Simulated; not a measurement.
# BNH3 (quartet): one geometry, many settings at distance B1–H4 along a hydrogen transfer = 1.792 Å

What do other methods and options give for BNH3 (quartet) at this geometry, and how long do they take?

Computed with an electronic-structure code, Gaussian basis. Level: the settings change from run to run.

16 further runs of the same task are left out: 8 for a known fault of the program, 4 that didn't finish, 4 set aside as unsound or not needed.

### Step 1. The geometry

The geometry derives from fragments relaxed apart (PBE0/def2-TZVP) and kept rigid, so it is no stationary point. A hydrogen atom is moved between rigid fragments.

5 atoms, charge 0, spin multiplicity 4.

Atoms are counted from 1 here; the program's logs count them from 0.

Bond lengths: B1–H2 1.193 Å, B1–H3 1.193 Å, H4–N5 1.040 Å. Angles: H2–B1–H3 120.0°.

Geometry (Å):

```xyz
5
BH3N
B    -1.44641    0.00000    0.00000
H    -2.04314    1.03357    0.00000
H    -2.04314   -1.03357    0.00000
H     0.34559    0.00000    0.00000
N     1.38559    0.00000    0.00000
```

### Step 2. HF/cc-pVDZ

in.yaml

```yaml
crystal:
  periodic: [false, false, false]
  atoms:
    - {symbol: B, position_ang: [-1.446410, 0.000000, 0.000000]}
    - {symbol: H, position_ang: [-2.043144, 1.033571, 0.000000]}
    - {symbol: H, position_ang: [-2.043144, -1.033571, 0.000000]}
    - {symbol: H, position_ang: [0.345590, 0.000000, 0.000000]}
    - {symbol: N, position_ang: [1.385590, 0.000000, 0.000000]}
basis:
  gaussian: {orbitals: cc-pVDZ}
magnetization: {spin_polarized: true, initial_magnetization: 3}
hamiltonian: {xc: hf}
scf: {lower_state_search: full}
output: {orbitals: {seedname: orbitals}}
```

On the command line:

```sh
> dft run in.yaml --threads 1 --pin off --events-out ev --progress --plain --max-ram 2393MiB
```

The program printed:

```text
Functional definition: HF
  name "HF"
  cite "Fock, Z. Phys. 61, 126 (1930) doi:10.1007/BF01340294"
  parent pbe
  exchange = exact_x
  correlation = 0
398 factors; integrals over basis functions are off by at most 1.4e-3 eV
mean field evaluation 1: about -2194.9498 eV, gradient 1.0e1 eV
mean field evaluation 2: about -2194.9499 eV, gradient 1.0e1 eV
mean field evaluation 4: about -2196.1046 eV, gradient 1.1e0 eV
mean field evaluation 8: about -2196.1274 eV, gradient 6.2e-4 eV
mean field evaluation 16: about -2149.0178 eV, gradient 4.0e1 eV
mean field evaluation 32: about -2196.0835 eV, gradient 1.2e0 eV
mean field evaluation 64: about -2190.3225 eV, gradient 1.4e-3 eV
mean field -2196.12741534 eV, -80.7061939250 hartree, gradient 1.2e-5 eV, S^2 3.774634; 5 other end points of the search recorded, 0 dependent functions left out
reference -2196.12741534 eV, -80.7061939250 hartree; 9, 6 occupied and 34, 37 virtual orbitals, 398 factors
Total energy: -2196.12741534 eV, -80.7061939250 hartree
```

Wall time 0.51 s (1 thread of Arm Neoverse V1, shared host).

From the report: ⟨S²⟩ of the determinant 3.775 (pure quartet: 3.75).

### Step 3. MRCISD+Q(relaxed)(7,5)/6-31G

Edit in.yaml of step 2 so:

```diff
@@ -9,6 +9,5 @@
 basis:
-  gaussian: {orbitals: cc-pVDZ}
-magnetization: {spin_polarized: true, initial_magnetization: 3}
-hamiltonian: {xc: hf}
-scf: {lower_state_search: full}
-output: {orbitals: {seedname: orbitals}}
+  gaussian: {orbitals: 6-31G, fitting: {mean_field: def2-universal-jkfit}}
+magnetization: {spin_polarized: false, initial_magnetization: 3}
+hamiltonian: {pseudopotentials: {relativity: none}}
+correlation: {method: fic_mrcisd_q_relaxed, electrons: all, active_space: {window: {electrons: 7, orbitals: 5}, states: [{multiplicity: 4, weights: [1, 1, 1]}], root: 2}}
```

The command is unchanged.

The program printed, cut to the lines that bear on the results:

```text
Functional definition: HF
  name "HF"
  cite "Fock, Z. Phys. 61, 126 (1930) doi:10.1007/BF01340294"
  parent pbe
[...]
206 factors; integrals over basis functions are off by at most 5.0e-2 eV
[...]
mean field -2194.92533668 eV, -80.6620183490 hartree, gradient 1.2e-6 eV, S^2 3.750000; 0 other end points of the search recorded, 0 dependent functions left out
reference -2194.92533668 eV, -80.6620183490 hartree; 9, 6 occupied and 15, 18 virtual orbitals, 206 factors
state -2194.84002078 eV, -80.6588830476 hartree
state -2191.03582795 eV, -80.5190815397 hartree
state -2191.02506757 eV, -80.5186861030 hartree
contracted CI cycle   1: correlation 0.00000000 eV, 0.0000000000 hartree, residual 1.57e1 eV
contracted CI cycle   2: correlation -3.43029861 eV, -0.1260611487 hartree, residual 2.79e0 eV
contracted CI cycle   3: correlation -3.55007467 eV, -0.1304628378 hartree, residual 9.79e-1 eV
[...]
contracted CI cycle   1: correlation 0.00000000 eV, 0.0000000000 hartree, residual 1.54e1 eV
contracted CI cycle   2: correlation -3.30499590 eV, -0.1214563592 hartree, residual 2.58e0 eV
contracted CI cycle   3: correlation -3.40131884 eV, -0.1249961619 hartree, residual 7.22e-1 eV
contracted CI cycle   4: correlation -3.41077235 eV, -0.1253435720 hartree, residual 2.56e-1 eV
contracted CI cycle   5: correlation -3.41198243 eV, -0.1253880414 hartree, residual 9.11e-2 eV
contracted CI cycle   6: correlation -3.41212486 eV, -0.1253932759 hartree, residual 2.97e-2 eV
contracted CI cycle   7: correlation -3.41214094 eV, -0.1253938667 hartree, residual 1.22e-2 eV
contracted CI cycle   8: correlation -3.41214342 eV, -0.1253939579 hartree, residual 3.96e-3 eV
contracted CI cycle   9: correlation -3.41214369 eV, -0.1253939679 hartree, residual 1.12e-3 eV
state -2191.02506757 eV, -80.5186861030 hartree; corrected -2194.65761459 eV, -80.6521797437 hartree
Total energy: -2194.65761459 eV, -80.6521797437 hartree
```

Wall time 1.3 s (1 thread of Arm Neoverse V1, shared host).

From the report: 3 determinants; active occupations (of the averaged states) 2.00, 1.33, 1.33, 1.33, 1.00.

### Step 4. CASSCF(5,4)/cc-pVDZ

in.yaml

```yaml
crystal:
  periodic: [false, false, false]
  atoms:
    - {symbol: B, position_ang: [-1.446410, 0.000000, 0.000000]}
    - {symbol: H, position_ang: [-2.043144, 1.033571, 0.000000]}
    - {symbol: H, position_ang: [-2.043144, -1.033571, 0.000000]}
    - {symbol: H, position_ang: [0.345590, 0.000000, 0.000000]}
    - {symbol: N, position_ang: [1.385590, 0.000000, 0.000000]}
basis:
  gaussian: {orbitals: cc-pVDZ}
magnetization: {spin_polarized: false, initial_magnetization: 3}
correlation: {active_space: {window: {electrons: 5, orbitals: 4}}}
accuracy: high
```

Launched as before.

The program printed:

```text
Functional definition: HF
  name "HF"
  cite "Fock, Z. Phys. 61, 126 (1930) doi:10.1007/BF01340294"
  parent pbe
  exchange = exact_x
  correlation = 0
888 factors; integrals over basis functions are off by at most 3.2e-9 eV
mean field evaluation 1: about -2194.7518 eV, gradient 1.2e1 eV
mean field evaluation 2: about -2194.7519 eV, gradient 1.2e1 eV
mean field evaluation 4: about -2195.8024 eV, gradient 1.6e0 eV
mean field evaluation 8: about -2195.8381 eV, gradient 1.0e-3 eV
mean field evaluation 16: about -2195.8345 eV, gradient 3.6e-1 eV
mean field -2195.83811906 eV, -80.6955624829 hartree, gradient 1.1e-8 eV, S^2 3.750000; 2 other end points of the search recorded, 0 dependent functions left out
reference -2195.83811906 eV, -80.6955624829 hartree; 9, 6 occupied and 34, 37 virtual orbitals, 888 factors
state -2195.83811906 eV, -80.6955624829 hartree
Total energy: -2195.83811906 eV, -80.6955624829 hartree
```

Run time: 0.96 s. Hardware: 1 thread of Arm Neoverse V1, shared host.

From the report: 4 determinants; active occupations 2.00, 1.00, 1.00, 1.00. With so small a space the active step adds no correlation: the energy is the mean field's.

### Step 5. The runs in one table

Where basis and cores are those of an earlier UCCSDT(Q)/cc-pVDZ run (-2202.1246 eV), and the state is the same kind, the miss against it is given.

| level | correlated | functions | energy (eV) | from UCCSDT(Q) (meV) | time |
| --- | --- | --- | --- | --- | --- |
| HF/cc-pVDZ |  | 43 | -2196.1274 | 5997.2 | 0.51 s |
| MRCISD+Q(relaxed)(7,5)/6-31G (excited root 2 of an average) | all | 24 | -2194.6576 |  | 1.3 s |
| CASSCF(5,4)/cc-pVDZ |  | 43 | -2195.8381 | 6286.5 | 0.96 s |

### Step 6. What came out

| quantity | value |
| --- | --- |
| runs | 3 |
| quickest | HF/cc-pVDZ, 0.51 s |
| slowest | MRCISD+Q(relaxed)(7,5)/6-31G (excited root 2 of an average), 1.3 s |

**Reading.** Total energies in different bases, with other cores or another treatment of relativity can't be set against each other. MRCISD+Q(relaxed)(7,5)/6-31G (excited root 2 of an average) took 2 times as long as HF/cc-pVDZ; the jobs differ in more than the method. Hartree-Fock, CASSCF and CASCI lack dynamic correlation by design.
